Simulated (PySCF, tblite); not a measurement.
# C₃H₇NO: changes of charge

What do calculations give for the changes of charge of C₃H₇NO (`CN(C)C=O`)?

Computed with tblite 0.8.0 and PySCF 2.14.0 and routines of our own; the level stands in each step. Atoms count from 0.

**The experiment to reproduce.**

“Ultraviolet Photodissociation of the N,N-Dimethylformamide Cation”, 2024, pmc:11647886 quotes, for the gas of C3H7NO: ionisation energy 9.25 eV (vertical).

How close the calculation comes is told below.

### Step 1. The starting structure

12 atoms, charge 0, multiplicity 1; geometry from: start built from the parent or by distance geometry.

### Step 2. Optimising the geometry with GFN2-xTB

Job settings and geometry (Å):

```
{"job": {"kind": "relax", "xc": "GFN2-xTB", "basis": "xTB"}, "charge": 0, "multiplicity": 1}
C      1.402500     0.131600     0.258200
N     -0.044700     0.071100    -0.062500
C     -0.833400    -1.058900     0.323000
C     -0.613300     1.191400    -0.754000
O     -1.839000     1.125000    -0.991800
H      1.570200     1.178500     0.590500
H      1.659700    -0.595000     1.034200
H      1.927600    -0.035800    -0.684600
H     -1.901300    -0.722800     0.318300
H     -0.746500    -1.908100    -0.403500
H     -0.594700    -1.385200     1.318700
H      0.015400     2.006800    -0.998500
```

Command:

```bash
$ OMP_NUM_THREADS=1 python redox_run.py task.json out
```

This one command runs all jobs of the session in turn.

The log of the run:

```text
step      E/eV     max force
  0    -461.62268    5.502
  1    -461.89090    3.553
  2    -461.96821    1.667
  3    -462.01424    0.636
  4    -462.04306    0.375
  5    -462.05907    0.448
  6    -462.06643    0.276
  7    -462.07174    0.183
  8    -462.07385    0.113
  9    -462.07481    0.078
 10    -462.07590    0.085
 11    -462.07751    0.149
 12    -462.07922    0.135
 13    -462.08058    0.107
 14    -462.08168    0.113
 15    -462.08301    0.152
 16    -462.08473    0.190
 17    -462.08613    0.132
 18    -462.08690    0.070
 19    -462.08739    0.072
 20    -462.08791    0.105
 21    -462.08862    0.133
 22    -462.08948    0.120
 23    -462.09052    0.094
 24    -462.09199    0.108
 25    -462.09431    0.149
 26    -462.09736    0.205
 27    -462.10075    0.183
 28    -462.10442    0.140
 29    -462.10723    0.130
 30    -462.10926    0.133
 31    -462.11119    0.118
 32    -462.11290    0.178
 33    -462.11510    0.126
 34    -462.11745    0.089
 35    -462.11837    0.063
 36    -462.11932    0.074
 37    -462.12051    0.105
 38    -462.12229    0.131
 39    -462.12459    0.154
 40    -462.12724    0.152
 41    -462.12956    0.114
 42    -462.12744    0.211
 43    -462.13157    0.105
 44    -462.13224    0.074
 45    -462.13277    0.055
 46    -462.13330    0.037
 47    -462.13362    0.046
 48    -462.13399    0.030
 49    -462.13417    0.038
 50    -462.13434    0.039
 51    -462.13458    0.040
 52    -462.13494    0.050
 53    -462.13531    0.055
 54    -462.13564    0.048
 55    -462.13594    0.044
 56    -462.13634    0.049
 57    -462.13684    0.049
 58    -462.13728    0.055
 59    -462.13757    0.056
 60    -462.13786    0.050
 61    -462.13828    0.062
 62    -462.13879    0.066
 63    -462.13929    0.054
 64    -462.13971    0.057
 65    -462.14010    0.063
 66    -462.14044    0.074
 67    -462.14098    0.053
 68    -462.14159    0.052
 69    -462.14201    0.042
 70    -462.14225    0.045
 71    -462.14252    0.034
 72    -462.14270    0.033
 73    -462.14286    0.037
 74    -462.14305    0.037
 75    -462.14327    0.034
 76    -462.14338    0.024
 77    -462.14346    0.022
 78    -462.14352    0.020
 79    -462.14357    0.014
 80    -462.14359    0.009
```

Step by step: (not every step is listed)

| step | energy from step 0 (eV) | largest force (eV/Å) |
| --- | --- | --- |
| 0 | 0.0000 | 5.5019 |
| 1 | -0.2682 | 3.5527 |
| 2 | -0.3455 | 1.6668 |
| 3 | -0.3916 | 0.6364 |
| 4 | -0.4204 | 0.3746 |
| 5 | -0.4364 | 0.4481 |
| 6 | -0.4438 | 0.2765 |
| 7 | -0.4491 | 0.1826 |
| 8 | -0.4512 | 0.1131 |
| 14 | -0.4590 | 0.1129 |
| 20 | -0.4652 | 0.1051 |
| 26 | -0.4747 | 0.2053 |
| 32 | -0.4902 | 0.1777 |
| 38 | -0.4996 | 0.1310 |
| 44 | -0.5096 | 0.0737 |
| 50 | -0.5117 | 0.0390 |
| 56 | -0.5137 | 0.0488 |
| 62 | -0.5161 | 0.0662 |
| 68 | -0.5189 | 0.0519 |
| 74 | -0.5204 | 0.0371 |
| 75 | -0.5206 | 0.0343 |
| 76 | -0.5207 | 0.0238 |
| 77 | -0.5208 | 0.0224 |
| 78 | -0.5208 | 0.0202 |
| 79 | -0.5209 | 0.0139 |
| 80 | -0.5209 | 0.0090 |

Close pairs (by a distance rule), those that changed most:

| bond | before (Å) | after (Å) | change (Å) |
| --- | --- | --- | --- |
| N1–C3 | 1.434 | 1.343 | -0.091 |
| C3–H11 | 1.058 | 1.107 | +0.048 |
| C0–N1 | 1.484 | 1.437 | -0.046 |
| C3–O4 | 1.250 | 1.208 | -0.043 |
| C2–H8 | 1.120 | 1.088 | -0.031 |
| C2–H9 | 1.121 | 1.093 | -0.028 |
| C0–H5 | 1.111 | 1.088 | -0.023 |
| C2–H10 | 1.075 | 1.093 | +0.018 |

The end geometry stands in the next job.

### Step 3. Infrared spectrum with GFN2-xTB

Job settings and geometry (Å):

```
{"job": {"kind": "ir", "xc": "GFN2-xTB", "basis": "xTB"}, "charge": 0, "multiplicity": 1}
C      1.341016     0.124018     0.197754
N     -0.072590     0.145330    -0.062179
C     -0.797565    -1.072948     0.208527
C     -0.715033     1.223100    -0.540531
O     -1.898190     1.288807    -0.774186
H      1.775403     1.094256    -0.036277
H      1.531440    -0.103776     1.250489
H      1.829286    -0.639534    -0.414732
H     -1.842822    -0.901940    -0.042455
H     -0.405454    -1.892929    -0.397898
H     -0.714795    -1.340764     1.264494
H     -0.028298     2.075008    -0.705060
```

The log of the run:

```text
mode    cm-1     km/mol
  1     132.0      0.03
  2     163.1      0.17
  3     222.1      0.27
  4     296.2     12.28
  5     315.5     25.96
  6     383.6      1.59
  7     648.1      7.11
  8     881.4      8.96
  9     917.6      8.15
 10    1049.0      0.88
 11    1089.8     78.03
 12    1094.3      0.02
 13    1129.8      1.28
 14    1256.9     27.47
 15    1383.2      5.69
 16    1393.4      6.30
 17    1404.6     23.20
 18    1433.3     22.36
 19    1459.2      1.60
 20    1467.7     19.70
 21    1479.3      6.65
 22    1498.2     16.98
 23    1761.1    685.54
 24    2765.1    154.92
 25    2945.0     31.54
 26    2960.4     30.99
 27    2967.7     29.25
 28    2979.2     49.59
 29    3029.0     20.60
 30    3037.5      5.47
ZPE 260.447  H(298)-E 279.260  G(298)-E 183.967 kJ/mol  S 319.61 J/(mol K)
```

Which atoms move in the most intense modes:

| cm⁻¹ | km/mol | atoms |
| --- | --- | --- |
| 1090 | 78.0 | H8 21 %, H5 16 %, C3 14 %, C2 12 % |
| 1257 | 27.5 | N1 57 %, C0 12 %, C2 12 % |
| 1761 | 685.5 | C3 63 %, O4 32 % |
| 2765 | 154.9 | H11 94 % |
| 2945 | 31.5 | H7 48 %, H6 43 % |
| 2960 | 31.0 | H9 49 %, H10 42 % |
| 2968 | 29.2 | H6 48 %, H7 43 % |
| 2979 | 49.6 | H10 48 %, H9 43 % |

### Step 4. Optimising the geometry at PBE0-D3(BJ)/def2-SVP

The job, as its differences from that of step 3:

```diff
@@ -1,2 +1,2 @@
-{"job": {"kind": "ir", "xc": "GFN2-xTB", "basis": "xTB"}, "charge": 0, "multiplicity": 1}
+{"job": {"xc": "PBE0", "basis": "def2-SVP", "d3": "d3bj", "grid": 1, "kind": "geom"}, "charge": 0, "multiplicity": 1}
 C      1.341016     0.124018     0.197754
```

The log of the run:

```text
step   0  E = -248.05066616  max force = 0.015160
step   1  E = -248.05160616  max force = 0.002182
step   2  E = -248.05162098  max force = 0.000235
optimisation converged
```

Wall time 8.3 s (1 thread of Arm Neoverse V2, shared host); peak memory 0.44 GiB.

Along the way:

| step | energy from step 0 (eV) | largest force component (eV/Å) |
| --- | --- | --- |
| 0 | 0.0000 | 0.7796 |
| 1 | -0.0256 | 0.1122 |
| 2 | -0.0260 | 0.0121 |

Close pairs (by a distance rule), those that changed most:

| bond | before (Å) | after (Å) | change (Å) |
| --- | --- | --- | --- |
| N1–C3 | 1.343 | 1.361 | +0.018 |
| C0–H5 | 1.088 | 1.100 | +0.011 |
| C3–H11 | 1.107 | 1.118 | +0.011 |
| C2–H10 | 1.093 | 1.104 | +0.011 |
| C2–H9 | 1.093 | 1.104 | +0.011 |
| C0–H7 | 1.094 | 1.104 | +0.010 |
| C0–H6 | 1.094 | 1.104 | +0.010 |
| C2–H8 | 1.088 | 1.098 | +0.009 |

The final coordinates are the input of the step that follows.

| at the end point | value |
| --- | --- |
| point group (found at 0.08 Å tolerance) | Cs |
| rotational constants (GHz, main isotopes) | 9.006, 4.224, 2.985 |
| dipole moment (D) | 3.80 |

### Step 5. Harmonic vibrations (C₃H₇NO): PBE0-D3(BJ)/def2-SVP

Job settings and geometry (Å):

```
{"job": {"xc": "PBE0", "basis": "def2-SVP", "d3": "d3bj", "grid": 2, "kind": "hessian"}, "charge": 0, "multiplicity": 1}
C      1.343355     0.128060     0.192648
N     -0.070336     0.127153    -0.056131
C     -0.809815    -1.078438     0.210672
C     -0.714736     1.223959    -0.539335
O     -1.898056     1.298780    -0.776678
H      1.762603     1.113531    -0.057450
H      1.566950    -0.081523     1.253471
H      1.862067    -0.631556    -0.418463
H     -1.861843    -0.891589    -0.040446
H     -0.433509    -1.917889    -0.398944
H     -0.734238    -1.363352     1.274103
H     -0.010611     2.077160    -0.698535
```

The log of the run:

```text
coarse grid: 9752 points
cycle   1  E = -247.8801242053  dE =  6.284e-01  |g| = 7.967e-01  |ddm| = 3.396e+00
cycle   2  E = -247.2944616698  dE =  5.857e-01  |g| = 1.855e+00  |ddm| = 2.841e+00
cycle   3  E = -248.0107431159  dE = -7.163e-01  |g| = 1.159e-01  |ddm| = 2.212e+00
cycle   4  E = -248.0126852879  dE = -1.942e-03  |g| = 8.251e-02  |ddm| = 1.844e-01
cycle   5  E = -248.0142059738  dE = -1.521e-03  |g| = 1.722e-02  |ddm| = 7.424e-02
cycle   6  E = -248.0142682443  dE = -6.227e-05  |g| = 4.891e-03  |ddm| = 1.608e-02
cycle   7  E = -248.0142730982  dE = -4.854e-06  |g| = 1.026e-03  |ddm| = 4.377e-03
final grid: 93432 points
cycle   8  E = -248.0515830242  dE = -4.820e-06  |g| = 1.128e-02  |ddm| = 2.081e-02
cycle   9  E = -248.0515043799  dE =  7.864e-05  |g| = 2.263e-02  |ddm| = 2.819e-02
cycle  10  E = -248.0516096222  dE = -1.052e-04  |g| = 1.969e-03  |ddm| = 2.000e-02
cycle  11  E = -248.0516104980  dE = -8.758e-07  |g| = 1.174e-04  |ddm| = 1.644e-03
cycle  12  E = -248.0516105011  dE = -3.025e-09  |g| = 5.735e-05  |ddm| = 1.930e-04
cycle  13  E = -248.0516105018  dE = -7.782e-10  |g| = 1.183e-05  |ddm| = 6.909e-05
cycle  14  E = -248.0516105019  dE = -3.030e-11  |g| = 2.992e-06  |ddm| = 1.432e-05
converged SCF energy = -248.0516105019

mode    cm-1
  1     143.2
  2     186.0
  3     244.8
  4     327.9
  5     352.1
  6     396.1
  7     679.7
  8     908.9
  9    1029.1
 10    1078.0
 11    1104.9
 12    1117.7
 13    1170.8
 14    1328.4
 15    1408.6
 16    1416.9
 17    1444.8
 18    1446.9
 19    1448.9
 20    1472.7
 21    1479.6
 22    1536.8
 23    1860.0
 24    2960.8
 25    3026.3
 26    3035.4
 27    3098.8
 28    3111.0
 29    3157.5
 30    3189.1
ZPE 270.125  H(298)-E 288.310  G(298)-E 194.318 kJ/mol  S 315.25 J/(mol K)
```

It took 2.1 min on 1 thread of Arm Neoverse V2, shared host; peak memory 1.5 GiB.

Zero-point energy 270.12 kJ/mol (xTB gave 260.45).

### Step 6. Single point (C3H7NO): PBE0-D3(BJ)/ma-def2-TZVP

Geometry: PBE0-D3(BJ)/def2-SVP.

The job, as its differences from that of step 5:

```diff
@@ -1,2 +1,2 @@
-{"job": {"xc": "PBE0", "basis": "def2-SVP", "d3": "d3bj", "grid": 2, "kind": "hessian"}, "charge": 0, "multiplicity": 1}
+{"job": {"kind": "sp", "xc": "PBE0", "basis": "ma-def2-TZVP", "d3": "d3bj", "grid": 2}, "charge": 0, "multiplicity": 1}
 C      1.343355     0.128060     0.192648
```

The log of the run:

```text
coarse grid: 9752 points
cycle   1  E = -248.2034498828  dE =  6.531e-01  |g| = 8.207e-01  |ddm| = 2.358e+00
cycle   2  E = -247.5933901215  dE =  6.101e-01  |g| = 1.916e+00  |ddm| = 3.683e+00
cycle   3  E = -248.3332560001  dE = -7.399e-01  |g| = 1.375e-01  |ddm| = 3.177e+00
cycle   4  E = -248.3358344564  dE = -2.578e-03  |g| = 9.677e-02  |ddm| = 1.509e-01
cycle   5  E = -248.3378508240  dE = -2.016e-03  |g| = 2.131e-02  |ddm| = 6.677e-02
cycle   6  E = -248.3379390646  dE = -8.824e-05  |g| = 5.686e-03  |ddm| = 1.402e-02
cycle   7  E = -248.3379452228  dE = -6.158e-06  |g| = 1.125e-03  |ddm| = 4.816e-03
final grid: 93432 points
cycle   8  E = -248.3277154690  dE = -3.515e-05  |g| = 1.158e-02  |ddm| = 5.289e-02
cycle   9  E = -248.3276387616  dE =  7.671e-05  |g| = 2.301e-02  |ddm| = 2.262e-02
cycle  10  E = -248.3277408637  dE = -1.021e-04  |g| = 2.305e-03  |ddm| = 1.713e-02
cycle  11  E = -248.3277419410  dE = -1.077e-06  |g| = 2.124e-04  |ddm| = 1.517e-03
cycle  12  E = -248.3277419510  dE = -1.005e-08  |g| = 7.070e-05  |ddm| = 2.472e-04
cycle  13  E = -248.3277419521  dE = -1.071e-09  |g| = 2.074e-05  |ddm| = 7.475e-05
converged SCF energy = -248.3277419521
```

It took 10 s on 1 thread of Arm Neoverse V2, shared host; peak memory 0.66 GiB.

Orbitals, density, ELF and potential are computed afterwards from the orbital file.

Frontier orbitals at PBE0/ma-def2-TZVP, with the share of their density that lies nearest to each atom:

| orbital | energy (eV) | lies on |
| --- | --- | --- |
| HOMO | -7.16 | N1 46 %; O4 27 % |
| LUMO | -0.14 | H6, H7 about 21 % each; H5, H9, H10 about 13 % each; H11 7 % |

ELF in a plane through or near 8 of the atoms.

Values, 10 rows by 14 columns:
```
0.00 0.00 0.00 0.00 0.00 0.00 0.00 0.00 0.00 0.00 0.00 0.00 0.00 0.00
0.00 0.00 0.00 0.00 0.00 0.00 0.00 0.00 0.00 0.00 0.00 0.00 0.00 0.00
0.00 0.00 0.00 0.00 0.01 0.02 0.02 0.00 0.00 0.00 0.00 0.00 0.00 0.00
0.00 0.00 0.00 0.01 0.20 0.56 0.43 0.01 0.22 0.29 0.10 0.00 0.00 0.00
0.00 0.00 0.18 0.85 0.86 0.91 0.58 0.37 0.40 0.30 0.36 0.05 0.00 0.00
0.00 0.00 0.22 0.93 0.95 0.28 0.59 0.19 0.61 0.96 1.00 0.95 0.07 0.00
0.00 0.00 0.00 0.06 0.49 0.47 0.35 0.45 0.21 0.13 0.76 0.72 0.01 0.00
0.00 0.00 0.01 0.37 0.87 0.29 0.72 0.83 1.00 0.92 0.07 0.00 0.00 0.00
0.00 0.00 0.00 0.04 0.50 0.73 0.34 0.02 0.58 0.32 0.01 0.00 0.00 0.00
0.00 0.00 0.00 0.00 0.00 0.02 0.01 0.00 0.00 0.00 0.00 0.00 0.00 0.00
```
The map spans 9.3 Å across and 9.3 Å up, centred on the molecule. Atoms in the plane (x, y in Å): C0 (1.3, 0.4), N1 (0.0, -0.2), C2 (-1.2, 0.7), C3 (-0.2, -1.5), O4 (-1.3, -2.1), H5 (2.1, -0.4), H8 (-2.1, 0.1), H11 (0.8, -2.1).

log10 of the density (e/Å³) in the same plane.

Values, 10 rows by 14 columns:
```
-4.0 -4.0 -4.0 -4.0 -4.0 -4.0 -4.0 -4.0 -4.0 -4.0 -4.0 -4.0 -4.0 -4.0
-4.0 -4.0 -4.0 -4.0 -3.8 -3.6 -3.6 -3.9 -4.0 -4.0 -4.0 -4.0 -4.0 -4.0
-4.0 -4.0 -4.0 -3.2 -2.5 -2.1 -2.3 -2.7 -2.7 -2.7 -3.0 -3.6 -4.0 -4.0
-4.0 -3.9 -3.1 -2.0 -1.0 -0.5 -0.8 -1.5 -1.1 -1.0 -1.5 -2.5 -3.6 -4.0
-4.0 -3.3 -2.2 -0.9  0.0  1.8  0.1 -0.3  0.1  0.2 -0.5 -1.7 -2.9 -4.0
-4.0 -3.3 -2.2 -1.0 -0.3 -0.4  0.2  0.9 -0.1  0.1  0.2 -1.2 -2.5 -3.9
-4.0 -3.6 -2.7 -1.6 -0.7 -0.2  0.1  0.2 -0.6 -1.0 -1.1 -1.8 -2.9 -4.0
-4.0 -3.7 -2.7 -1.3  0.2  2.1  0.2  0.0  0.1 -1.2 -2.1 -3.0 -3.9 -4.0
-3.9 -3.9 -3.3 -2.2 -1.2 -0.8 -1.2 -1.7 -1.7 -2.2 -2.9 -3.8 -4.0 -4.0
-4.0 -4.0 -4.0 -3.6 -2.9 -2.7 -2.9 -3.5 -3.7 -3.9 -4.0 -4.0 -4.0 -4.0
```
The map spans 9.3 Å across and 9.3 Å up, centred on the molecule. Atoms in the plane (x, y in Å): C0 (1.3, 0.4), N1 (0.0, -0.2), C2 (-1.2, 0.7), C3 (-0.2, -1.5), O4 (-1.3, -2.1), H5 (2.1, -0.4), H8 (-2.1, 0.1), H11 (0.8, -2.1).

On the surface of density 0.002 e/bohr³ the electrostatic potential runs from -2.00 V near O4 to 1.20 V near H5.

### Step 7. Single point (C3H7NO+ (doublet)): PBE0-D3(BJ)/ma-def2-TZVP

Geometry: PBE0-D3(BJ)/def2-SVP, that of another charge or spin state.

The job, as its differences from that of step 6:

```diff
@@ -1,2 +1,2 @@
-{"job": {"kind": "sp", "xc": "PBE0", "basis": "ma-def2-TZVP", "d3": "d3bj", "grid": 2}, "charge": 0, "multiplicity": 1}
+{"job": {"kind": "sp", "xc": "PBE0", "basis": "ma-def2-TZVP", "d3": "d3bj", "grid": 2}, "charge": 1, "multiplicity": 2}
 C      1.343355     0.128060     0.192648
```

The log of the run:

```text
final grid: 93432 points
cycle   1  E = -247.9892155705  dE = -3.797e-10  |g| = 1.957e-05  |ddm| = 3.665e-05
converged SCF energy = -247.9892155705
```

It took 41 s on 1 thread of Arm Neoverse V2, shared host; peak memory 0.7 GiB.

### Step 8. Optimising the geometry with GFN2-xTB

This step treats C3H7NO+ (doublet), labelled `C[N+](C)C=O` (the label fixes atoms and charge, not where charge and spin sit).

Job settings and geometry (Å):

```
{"job": {"kind": "relax", "xc": "GFN2-xTB", "basis": "xTB"}, "charge": 1, "multiplicity": 2}
C      1.359600     0.121900     0.187400
N     -0.081100     0.135800    -0.079100
C     -0.792400    -1.086100     0.213900
C     -0.717200     1.238600    -0.559900
O     -1.901300     1.294900    -0.765300
H      1.751600     1.111800    -0.066200
H      1.567400    -0.075700     1.242500
H      1.873500    -0.622500    -0.413400
H     -1.852800    -0.898400    -0.041700
H     -0.442900    -1.920600    -0.393600
H     -0.741200    -1.367300     1.267200
H     -0.019100     2.070400    -0.698700
```

The log of the run:

```text
step      E/eV     max force
  0    -447.99475    2.914
  1    -448.11949    0.697
  2    -448.12815    0.766
  3    -448.13624    0.260
  4    -448.14214    0.190
  5    -448.14458    0.138
  6    -448.14540    0.069
  7    -448.14605    0.093
  8    -448.14659    0.081
  9    -448.14704    0.058
 10    -448.14742    0.063
 11    -448.14777    0.065
 12    -448.14807    0.051
 13    -448.14827    0.043
 14    -448.14839    0.037
 15    -448.14848    0.033
 16    -448.14856    0.028
 17    -448.14860    0.018
 18    -448.14862    0.010
 19    -448.13008    0.797
 20    -448.15325    0.450
 21    -448.16363    0.462
 22    -448.16710    0.229
 23    -448.16835    0.077
 24    -448.16888    0.056
 25    -448.16919    0.061
 26    -448.16951    0.042
 27    -448.16977    0.040
 28    -448.17004    0.051
 29    -448.17037    0.067
 30    -448.17083    0.062
 31    -448.17142    0.064
 32    -448.17209    0.072
 33    -448.17290    0.091
 34    -448.17400    0.124
 35    -448.17545    0.122
 36    -448.17707    0.112
 37    -448.17860    0.105
 38    -448.17997    0.103
 39    -448.18129    0.085
 40    -448.18243    0.091
 41    -448.18334    0.091
 42    -448.18412    0.087
 43    -448.18503    0.129
 44    -448.18630    0.106
 45    -448.18857    0.121
 46    -448.18910    0.088
 47    -448.19004    0.080
 48    -448.19071    0.068
 49    -448.19116    0.040
 50    -448.19130    0.032
 51    -448.19137    0.019
 52    -448.19140    0.015
 53    -448.19143    0.010
 54    -448.19145    0.013
 55    -448.19148    0.015
 56    -448.19150    0.013
 57    -448.19151    0.009
```

Step by step: (not every step is listed)

| step | energy from step 0 (eV) | largest force (eV/Å) |
| --- | --- | --- |
| 0 | 0.0000 | 2.9142 |
| 1 | -0.1247 | 0.6967 |
| 2 | -0.1334 | 0.7655 |
| 3 | -0.1415 | 0.2598 |
| 4 | -0.1474 | 0.1899 |
| 5 | -0.1498 | 0.1375 |
| 6 | -0.1506 | 0.0692 |
| 7 | -0.1513 | 0.0935 |
| 8 | -0.1518 | 0.0815 |
| 12 | -0.1533 | 0.0515 |
| 16 | -0.1538 | 0.0284 |
| 20 | -0.1585 | 0.4496 |
| 24 | -0.1741 | 0.0564 |
| 28 | -0.1753 | 0.0506 |
| 32 | -0.1773 | 0.0717 |
| 36 | -0.1823 | 0.1115 |
| 40 | -0.1877 | 0.0912 |
| 44 | -0.1916 | 0.1059 |
| 48 | -0.1960 | 0.0677 |
| 52 | -0.1966 | 0.0150 |
| 53 | -0.1967 | 0.0105 |
| 54 | -0.1967 | 0.0130 |
| 55 | -0.1967 | 0.0148 |
| 56 | -0.1968 | 0.0129 |
| 57 | -0.1968 | 0.0089 |

Distances of close pairs at the start and the end, largest changes first:

| bond | before (Å) | after (Å) | change (Å) |
| --- | --- | --- | --- |
| C0–N1 | 1.465 | 1.409 | -0.056 |
| N1–C3 | 1.361 | 1.399 | +0.038 |
| N1–C2 | 1.444 | 1.409 | -0.035 |
| C3–O4 | 1.203 | 1.191 | -0.012 |
| C2–H10 | 1.091 | 1.103 | +0.012 |
| C0–H7 | 1.086 | 1.096 | +0.010 |
| C0–H6 | 1.093 | 1.102 | +0.008 |
| C3–H11 | 1.095 | 1.102 | +0.007 |

The final coordinates are the input of the step that follows.

### Step 9. Infrared spectrum with GFN2-xTB

Job settings and geometry (Å):

```
{"job": {"kind": "ir", "xc": "GFN2-xTB", "basis": "xTB"}, "charge": 1, "multiplicity": 2}
C      1.366554     0.120744     0.108588
N     -0.029332     0.097184    -0.082933
C     -0.791842    -1.058427     0.180582
C     -0.743873     1.263144    -0.377753
O     -1.909966     1.251094    -0.620319
H      1.809384     1.023561    -0.314096
H      1.632996     0.074070     1.176687
H      1.828863    -0.769329    -0.333806
H     -1.668691    -1.060932    -0.484602
H     -0.194467    -1.965800     0.096589
H     -1.229099    -1.044896     1.193038
H     -0.118751     2.169907    -0.356952
```

The log of the run:

```text
mode    cm-1     km/mol
  1      71.5      5.34
  2     155.2      5.15
  3     181.3      9.02
  4     288.6      6.89
  5     351.9     47.99
  6     412.8      3.63
  7     627.1      5.43
  8     832.9      7.06
  9     908.0      8.07
 10     961.0     33.87
 11     976.9      7.55
 12    1008.9      5.08
 13    1031.1     33.15
 14    1210.5     58.52
 15    1236.0    152.46
 16    1294.4     83.77
 17    1330.8     18.65
 18    1352.8     84.94
 19    1356.0     76.00
 20    1360.7    112.16
 21    1391.4     21.51
 22    1419.9     14.44
 23    1721.4    103.98
 24    2835.5     43.20
 25    2848.2     48.06
 26    2868.6     51.72
 27    2918.8     84.57
 28    2954.4     49.14
 29    3025.3      9.90
 30    3032.8     16.52
ZPE 251.006  H(298)-E 270.427  G(298)-E 172.198 kJ/mol  S 329.46 J/(mol K)
```

The strongest bands and the atoms that carry them (share of the mass-weighted mode):

| cm⁻¹ | km/mol | atoms |
| --- | --- | --- |
| 1210 | 58.5 | H11 31 %, N1 22 %, C2 10 % |
| 1236 | 152.5 | N1 36 %, H8 14 %, C0 14 % |
| 1294 | 83.8 | H11 43 %, H9 14 %, H8 11 % |
| 1353 | 84.9 | H5 25 %, H6 21 %, H7 17 %, H8 15 % |
| 1356 | 76.0 | H7 31 %, H6 24 %, H5 17 % |
| 1361 | 112.2 | H8 35 %, H10 16 %, N1 11 % |
| 1721 | 104.0 | C3 53 %, O4 44 % |
| 2919 | 84.6 | H8 79 %, H10 15 % |

[end of part 1 of 4]
